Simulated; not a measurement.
## One site varied: fluorite compounds of F

All rows share the structure (fluorite) and keep F fixed, while the element on the remaining site is varied. Ratios to the reference show that bond length alone does not set the gap: CdF2 and CaF2 have nearly equal bonds but very different gaps.

The reference row is BaF2.

**Data**

Computed with a plane-wave PAW program. bond length, volume per atom: r²SCAN, relaxed cell; gap: r²SCAN; ε∞: r²SCAN, linear response, mean over directions (which differ by under 30 %); electron mass: r²SCAN, band-edge curvature, harmonic mean of principal masses; HSE06 gap: HSE06, on its own or a semilocal cell. Cells of the HSE06 gaps: its own cell for CdF2, PbF2, BaF2; the PBEsol cell for CaF2.

The figures follow from the printed values by these rules: ln(d/d_ref), a natural logarithm; ln(gap/gap_ref), a natural logarithm; relative value = row/reference.

```
crystal                     shortest bond (Å)  V (Å³/atom)  E_g (eV)    ε∞  electron mass (mₑ)  HSE06 gap (eV)  measured gap (eV)  ln(d/d_ref)  ln(gap/gap_ref)  gap (relative)
--------------------------  -----------------  -----------  --------  ----  ------------------  --------------  -----------------  -----------  ---------------  --------------
CdF2 (fluorite)                         2.333        13.04      3.79  2.65                0.40            5.14               7.80       −0.139           −0.670            0.51
CaF2 (fluorite)                         2.355        13.41      8.03     –                   –            9.52              11.80       −0.130            0.080            1.08
PbF2 (fluorite)                         2.564        17.30      4.93  3.18                0.74            5.74                  –       −0.045           −0.407            0.67
BaF2 (fluorite), reference              2.682        19.81      7.41  2.27                0.50            8.74              10.50        0.000            0.000            1.00
```

Runs started from generated or typed cells of the structure named: CaF2 (for some of its values); PbF2. Spin–orbit coupling is left out unless named; in separate runs it moves the gap by PbF2 −0.41 eV (r²SCAN); it moves the gap of CdF2, BaF2 by under 0.05 eV.

**Worked example**

Arithmetic for CdF2:

1. ln(d/d_ref): ln(2.333/2.682) = −0.139
2. ln(gap/gap_ref): ln(3.79/7.41) = −0.670
3. relative gap: 3.79/7.41 = 0.51

**Result**

In order of relative gap, highest first: CaF2 (1.08 ± 0.13) ≈ BaF2 (1.00 ± 0.12), PbF2 (0.67 ± 0.080), CdF2 (0.51 ± 0.061). The ± follows from allowances picked for this note (gap 12 %), carried to first order and added in quadrature, each row's own inputs moving alone; ≈ joins neighbours closer than their two ± added in quadrature.

Gap, computed minus measured: CdF2 −4.01 eV, CaF2 −3.77 eV, BaF2 −3.09 eV. The miss passes 2.5 times the allowance (10 % at least for gaps, and where none is set) for CdF2, CaF2; the cause may lie in the method, in the phase or state computed, or in the measured entry. First-placed CaF2 is among the rows that miss most. HSE06 gap, computed minus measured: CdF2 −2.66 eV, CaF2 −2.28 eV, BaF2 −1.76 eV. The miss passes 2.5 times the allowance (10 % at least for gaps, and where none is set) for CdF2; the cause may lie in the method, in the phase or state computed, or in the measured entry.

**Caveats**

Members need not be the stable phase of their formula. Semilocal gaps as a rule run well under measured ones, by shares that differ from crystal to crystal. Rows are a sample of the computed members of this series, without regard to agreement with measurement. Limits of the draw: no layered crystals, gaps over 0.2 eV where gaps are compared. As a rule kept out of such tables: 4f compounds, open-shell compounds run without a Hubbard term, cells found unstable in the tests at hand, cells close to a higher symmetry, and runs set to a pressure or over 12 % in volume from the crystal's fullest run. A dash marks a value that is not given here.

A measured value of the kinds listed is shown where the reference table holds a checked lead value of that kind for the structure, not marked there as doubtful, approximate or recalled, whatever its agreement with ours; values from the Materials Project, the COD, web pages and sources after 2024 are not used, and direct gaps only where our runs find the gap direct. Measured values: CdF2 gap (indirect W–Γ; temperature not stated), as given in Cappellini et al. 2013, arXiv:1302.2571. CaF2 gap (indirect; temperature not stated), as given in Cadelano et al. 2011, arXiv:1107.5962. BaF2 gap (temperature not stated), as given in Aguado et al. 1999, arXiv:cond-mat/9901145. Differences from them hold thermal and zero-point effects unless the basis says static lattice.
